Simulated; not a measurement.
According to PBE (plane waves, PAW), AlFe in the CsCl type structure (Pm-3m) relaxes to a = 2.874 Å. Its formation energy from the elements is -0.32 eV/atom, with no fitted shifts.

Electronic character: metallic (no gap). The magnetic state found is ferromagnetic. The net moment is 0.34 μB per atom.

An equation-of-state fit gives a bulk modulus of 176 GPa. The elastic constants imply a Debye temperature near 589 K. Bader charges are Fe -1.69, Al +1.69 e.

Measured, for comparison: a (Å) 2.910 [room temperature; as given in Yibo Liu, Huizi Liu, Changzeng Fan et al., IUCrData (2023), doi:10.1107/s2414314623010659] against 2.874; B₀ (GPa) 152 [room temperature; as given in arXiv:1910.09660] against 176; ΔH_f (eV/atom) -0.26 [room temperature; 298 K; as given in Amanda Wang, Ryan Kingsbury, Matthew McDermott et al., Scientific Reports (2021), doi:10.1038/s41598-021-94550-5] against -0.32. The calculation is for a static lattice.

The PBE relaxation kept the symmetry of its start. The final state is ferromagnetic, chosen from 4 collinear starts compared on coarse meshes (ties went to the first, and starts can fall back to one state), not a proven ground state. As this level gives no gap, shear constants depend on the k-mesh and smearing (Fermi–Dirac, 0.1 eV here). On the denser mesh and wider smearing of the elastic run this cell carries a stress of 0.3 GPa. The references are the lowest solids computed at this level, not always the standard phases.

Potentials: the later of the program's two PAW sets.
